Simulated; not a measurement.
**SnTe: computed property card**

SnTe (rock salt, space group No. 225), a = b = c = 6.3637 Å, α = β = γ = 90.00°; the cell used has 2 atoms.

Space group Fm-3m (No. 225), rock salt; conventional cell a = b = c = 6.364 Å, α = β = γ = 90.00°.

Method: DFT-HSE06 with PAW potentials. Structure relaxed to zero pressure with the same functional. Other levels are named where they apply.

### Cell and energy

- Volume per atom: 32.21 Å³
- Density: 6.35 g/cm³

### Electronic structure

- Band gap: 0.23 eV (direct)
- Valence-band maximum: at L
- Conduction-band minimum: at L (4 equivalent valleys)
- Gap with spin–orbit coupling: none at the points solved

### Mechanics

- Bulk modulus (Birch–Murnaghan fit) = 43.4 GPa
- Pressure derivative B′ = 3.6

### Charges

* **Bader charges**: Sn +0.75, Te -0.75 e

Measured values beside these (the calculation is for a static lattice, so differences also hold thermal and zero-point effects unless the basis says static lattice):

| quantity | measured | HSE06 | basis and source |
|---|---|---|---|
| gap (eV) | 0.30 | 0.23 (0.02 with spin–orbit coupling) | bulk gap, ARPES or transport; rounded; 0 K or low temperature; 4 K; as given in Yoichi Ando, Journal of the Physical Society of Japan (2013), arXiv:1304.5693 |
| a (Å) | 6.316 | 6.364 | room temperature; as given in Ayanesh Maiti, Ankita Singh, Kartik K. Iyer et al., Applied Physics Letters (2022), arXiv:2109.01420 |
| B₀ (GPa) | 37.8 | 43.4 | temperature not stated; as given in Cormac Toher, Corey Oses, Jose J. Plata et al., Physical Review Materials (2017), arXiv:1611.05714 |

The cell was relaxed with HSE06 under the symmetry of its start. The hybrid was solved on a coarse mesh, the path and, where they were found, the r²SCAN edge points; its band edges are the extreme levels among these. Spin–orbit coupling is left out wherever it is not named.

Potentials: the earlier of the program's two PAW sets. The files were generated under PBE; for other functionals the program regenerates the frozen cores, and for LDA and PBEsol the local potential too.
